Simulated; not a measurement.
Chalcopyrite AgAlS2 was calculated with r²SCAN (PAW).

Numerical settings: plane-wave cutoff 560 eV, 8×8×8 k mesh, Fermi–Dirac smearing 0.01 eV, no spin polarisation, scalar-relativistic PAW data made under PBE.

Response to compression and expansion:

Shape and atoms are relaxed at each volume.

| V (Å³/atom) | P (GPa) | direct gap at Γ (eV) | c (Å) | a (Å) |
|---|---|---|---|---|
| 20.379 | 3.15 | 2.661 | 10.159 | 5.665 |
| 20.804 | 1.49 | 2.589 | 10.254 | 5.697 |
| 21.228 | -0.01 | 2.521 | 10.336 | 5.732 |
| 21.653 | -1.33 | 2.457 | 10.427 | 5.764 |
| 22.077 | -2.51 | 2.397 | 10.506 | 5.798 |

A straight line through the gaps at Γ against ln V gives a volume deformation potential dE_g(Γ)/d ln V of -3.3 eV: the gap at Γ widens under compression.

Measured, for comparison: band gap 3.6 eV (temperature not stated, no zero-point or thermal correction, direct or pseudo-direct at Γ; as tabulated in Ghosh et al. (2024), arXiv:2401.16805).

Spin–orbit coupling is not included.

The program is a first-principles code.
